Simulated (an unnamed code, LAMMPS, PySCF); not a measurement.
# Bulk modulus B0 of rock-salt MgO: levels of theory against measurement

Reference value: 170 GPa (measured, 0 K value with the zero-point phonon effect removed; as tabulated in Mejia-Rodriguez and Trickey (2018), arXiv:1807.09216).

```tsv
level (code)	value (GPa)	cell (Å³/atom)
ionic model pedone2006 (rigid ions, LAMMPS)	168	9.53
PBE (unnamed code)	149	9.62
Hartree–Fock (PySCF)	183 ± 5	9.14
MP2 (PySCF)	152 ± 5	9.57
CCSD (PySCF)	?	9.43
```

Task: Some entries are withheld; supply them.

Result: 
- CCSD (PySCF), value (GPa): 160 ± 5

Errors against the reference: ionic model pedone2006 -1.2 %, PBE -12.4 %, Hartree–Fock +7.6 %, MP2 -10.6 %, CCSD -5.9 %.

Leaving aside ionic model pedone2006 (such potentials are often fitted to it): Once the reference is moved by up to 1.9 % (a margin picked here for doubts on the reference and the settings) and values within 1.7 % count as equal, the nearest can be CCSD (-5.9 %) or Hartree–Fock (+7.6 %). Within 15 %: PBE, Hartree–Fock, MP2, CCSD.

A ± on a computed value is a rough bar: the spread of its extrapolation, a floor set from checks against published values, or a statistical error. Each level is taken at its own relaxed cell. The unnamed code's density-functional and Hartree–Fock values are scalar-relativistic unless marked +SOC, with PAW data made under PBE.

Empirical potentials (ionic model pedone2006) are fitted to chosen data: where that held the value shown, agreement is built in, and what lay outside the fit can be far off.

Differences are worked out from the printed values.

The unnamed code is a first-principles code.
